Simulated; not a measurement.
Rock-salt RbF was calculated with revPBE (plane waves, PAW).

Numerical settings: plane-wave cutoff 520 eV, 10×10×10 k mesh, Fermi–Dirac smearing 0.01 eV, scalar-relativistic PAW data made under PBE.

A third-order Birch–Murnaghan fit to the energies gives V0 = 25.549 Å³/atom, B0 = 19.3 GPa, B′ = 4.8.

| V (Å³/atom) | P (GPa) |
|---|---|
| 24.016 | [?] |
| 24.527 | 0.868 |
| 25.038 | 0.408 |
| 25.549 | 0.000 |
| 26.060 | -0.363 |
| 26.571 | [?] |
| 27.082 | -0.975 |

Q: Estimate the withheld pressures from this fit; the answers are the runs' own values.

A: 
- 24.016, P (GPa): 1.384
- 26.571, P (GPa): -0.687

The formula P = (3/2) B0 (x^(7/3) − x^(5/3)) [1 + (3/4)(B′ − 4)(x^(2/3) − 1)] with x = V0/V meets the computed pressures within 0.01 GPa when these rounded values are put in.

Measured, for comparison: bulk modulus 30.1 GPa (4 K, zero-point motion not removed; as tabulated in Doll and Stoll (1998), arXiv:cond-mat/9801031). Computed (rounded) less measured: bulk modulus -36 %.

Note: the cell is over a tenth larger than the published one: the level's own overestimate first of all, though another phase or state, or a fault of the published cell, is possible.

The computed numbers hold no vibrational or temperature effects.

The program is a quantum-chemistry and plane-wave code.
